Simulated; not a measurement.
For tetradymite Bi2Se3, LDA (PAW) gives:

| Property | Value |
|---|---|
| lattice constant a | 4.104 Å |
| c axis length | 27.918 Å |
| formation enthalpy | -0.366 eV/atom |

### Question
What does r²SCAN-D4 (PAW) give for the same quantities?

### Answer

- lattice constant a: 4.149 Å (increases by 1.1 %)
- lattice parameter c: 29.497 Å (goes up by 5.7 %)
- formation enthalpy: -0.440 eV/atom (moves by -0.074 eV/atom)

For comparison: lattice constant a 4.143 Å (measured, temperature not stated, not corrected to a static lattice; as tabulated in Luo et al. (2012), arXiv:1308.1523); lattice parameter c 28.636 Å (measured, temperature not stated, not corrected to a static lattice; as tabulated in Luo et al. (2012), arXiv:1308.1523); formation enthalpy -0.291 ± 0.007 eV/atom (measured, 298 K, copied from a table, unchecked, no zero-point or thermal correction; as tabulated in Wang et al. (2021), doi:10.1038/s41598-021-94550-5).

Changes are worked out from the printed values.

Unless a cell is named, each level is at its own relaxed cell (LDA 27.15, r²SCAN-D4 29.31 Å³/atom).

Levels without +SOC leave out spin–orbit coupling, which shifts energies and cells of such heavy elements.

Caveats: the cell comes from a level without a dispersion term, which matters for the spacing of layers, chains or molecules (LDA). The program's density-functional and Hartree–Fock values are scalar-relativistic unless marked +SOC, with PAW data made under PBE.
